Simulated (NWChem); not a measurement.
# C3H6 (propene): B3LYP/cc-pVDZ

Aim: energy and forces of C3H6 (propene). The job is set up through an ASE script.

Program for the calculation: NWChem 7.3.0.

**The experiment to reproduce.**

NIST CCCBDB quotes, for the gas: dipole moment 0.36 D.

How close the calculation comes is told below.

### 1 The molecule

C3H6: 9 atoms, total charge 0, spin state singlet. SMILES: `C=CC`. The shape is that of a PBE0-D4/def2-TZVP optimisation.

Bond lengths: C1–C2 1.325 Å, C2–C3 1.490 Å, C1–H4 1.086 Å, C1–H5 1.084 Å, C2–H6 1.088 Å, C3–H7 1.095 Å, C3–H8 1.095 Å, C3–H9 1.092 Å. Some angles: C1–C2–C3 125.1°, C1–C2–H6 118.7°, C3–C2–H6 116.2°, C2–C1–H4 121.4°, C2–C1–H5 121.6°, C2–C3–H7 111.0°, C2–C3–H8 111.0°, C2–C3–H9 111.5°, H4–C1–H5 117.0°, H7–C3–H8 106.6°.

### 2 Energy and forces at B3LYP/cc-pVDZ

run.py reads:

```python
from ase import Atoms
from ase.calculators.nwchem import NWChem

atoms = Atoms(['C', 'C', 'C', 'H', 'H', 'H', 'H', 'H', 'H'], positions=[
    [-1.129400, 0.554100, -0.580200],
    [0.157600, 0.266300, -0.447400],
    [0.744900, -0.543600, 0.656400],
    [-1.864800, 0.202700, 0.137400],
    [-1.495500, 1.149800, -1.408200],
    [0.857000, 0.641500, -1.192300],
    [1.261600, -1.425300, 0.264300],
    [1.490400, 0.033400, 1.212800],
    [-0.021900, -0.879100, 1.357300],
])

calc = NWChem(
    label='nw',
    theory='dft',
    memory='2200 mb',
    basis='cc-pVDZ',
    basispar='spherical bse',
    dft={'xc': 'b3lyp', 'mult': '1', 'grid': 'xfine', 'convergence': 'energy 1e-08', 'iterations': '100', 'mulliken': None},
)
atoms.calc = calc

forces = atoms.get_forces()
print("Total energy (eV):", round(atoms.get_potential_energy(), 6))
print("forces (eV/A):")
for s, f in zip(atoms.symbols, forces):
    print(f"{s:2s} {f[0]:10.5f} {f[1]:10.5f} {f[2]:10.5f}")
print("dipole (e A):", atoms.get_dipole_moment().round(4))
```

Run with:

```console
export ASE_NWCHEM_COMMAND="nwchem PREFIX.nwi > PREFIX.nwo"
python run.py
```

Standard output:

```text
Total energy (eV): -3208.524558
forces (eV/A):
C    -0.32602    0.08721   -0.05512
C     0.26791   -0.06510    0.03589
C    -0.00864    0.02175   -0.02664
H    -0.23310   -0.10315    0.21361
H    -0.12341    0.18671   -0.25670
H     0.22389    0.11117   -0.22605
H     0.17345   -0.27835   -0.09827
H     0.23999    0.15540    0.18378
H    -0.21407   -0.11570    0.22950
dipole (e A): [ 0.0741 -0.0311  0.03  ]
```

The calculator wrote nw.nwi:

```
title "nw"

permanent_dir nw

scratch_dir nw

start nw

geometry units angstrom nocenter noautosym noautoz
  C  -1.1294000000000000e+00 5.5410000000000004e-01 -5.8020000000000005e-01
  C  1.5759999999999999e-01 2.6629999999999998e-01 -4.4740000000000002e-01
  C  7.4490000000000001e-01 -5.4359999999999997e-01 6.5639999999999998e-01
  H  -1.8648000000000000e+00 2.0269999999999999e-01 1.3739999999999999e-01
  H  -1.4955000000000001e+00 1.1497999999999999e+00 -1.4081999999999999e+00
  H  8.5699999999999998e-01 6.4149999999999996e-01 -1.1922999999999999e+00
  H  1.2616000000000001e+00 -1.4253000000000000e+00 2.6429999999999998e-01
  H  1.4903999999999999e+00 3.3399999999999999e-02 1.2128000000000001e+00
  H  -2.1899999999999999e-02 -8.7909999999999999e-01 1.3573000000000000e+00
end

memory 2200 mb

basis spherical bse noprint
   * library cc-pVDZ
end

dft
  xc b3lyp
  mult 1
  grid xfine
  convergence energy 1e-08
  iterations 100
  mulliken
end

task dft gradient
```

nw.nwo (excerpt; [...] marks lines left out):

```text
[...]
          Wavefunction type:  closed shell.
          No. of atoms     :     9
          No. of electrons :    24
[...]
          Charge           :     0
          Spin multiplicity:     1
[...]
          AO basis - number of functions:    72
[...]
              XC Information
              --------------
                         B3LYP Method XC Potential
                     Hartree-Fock (Exact) Exchange  0.200
                        Slater Exchange Functional  0.800 local
                    Becke 1988 Exchange Functional  0.720 non-local
              Lee-Yang-Parr Correlation Functional  0.810
                  VWN I RPA Correlation Functional  0.190 local
[...]
 d= 0,ls=0.0,diis     1   -117.8824934983 -1.89D+02  7.17D-03  2.37D-01     3.6
[...]
 d= 0,ls=0.0,diis     8   -117.9111036657 -1.70D-09  1.10D-06  8.42D-09    25.3
         Total DFT energy =     -117.911103665655
      One electron energy =     -297.370441392060
           Coulomb energy =      126.965894501027
    Exchange-Corr. energy =      -18.504682778579
 Nuclear repulsion energy =       70.998126003957
[...]
  wavefunction    = closed shell
                         DFT ENERGY GRADIENTS
    atom               coordinates                        gradient
                 x          y          z           x          y          z
   1 C      -2.134257   1.047097  -1.096419    0.006340  -0.001696   0.001072
   2 C       0.297821   0.503234  -0.845463   -0.005210   0.001266  -0.000698
   3 C       1.407657  -1.027255   1.240416    0.000168  -0.000423   0.000518
   4 H      -3.523961   0.383047   0.259648    0.004533   0.002006  -0.004154
   5 H      -2.826085   2.172807  -2.661112    0.002400  -0.003631   0.004992
   6 H       1.619495   1.212259  -2.253120   -0.004354  -0.002162   0.004396
   7 H       2.384078  -2.693426   0.499455   -0.003373   0.005413   0.001911
   8 H       2.816448   0.063117   2.291860   -0.004667  -0.003022  -0.003574
   9 H      -0.041385  -1.661258   2.564925    0.004163   0.002250  -0.004463
[...]
```

Wall time 32 s (1 thread of Intel Xeon Platinum 8375C at 2.90GHz (Ice Lake), shared host); peak memory 0.14 GiB.

### 3 Results

At B3LYP/cc-pVDZ:

| quantity | value |
| --- | --- |
| total energy | -117.91110 Eh |
| dipole moment | 0.41 D |
| HOMO energy | -6.98 eV |
| LUMO energy | 0.56 eV |
| HOMO–LUMO gap | 7.54 eV |
| largest force on an atom | 0.342 eV/Å |

In words: The largest force is 0.34 eV/Å: the shape isn't a stationary point for this species at this level. Experiment gives 0.36 D for the dipole moment (NIST CCCBDB), so the computed value is 0.05 D (14 %) too high.
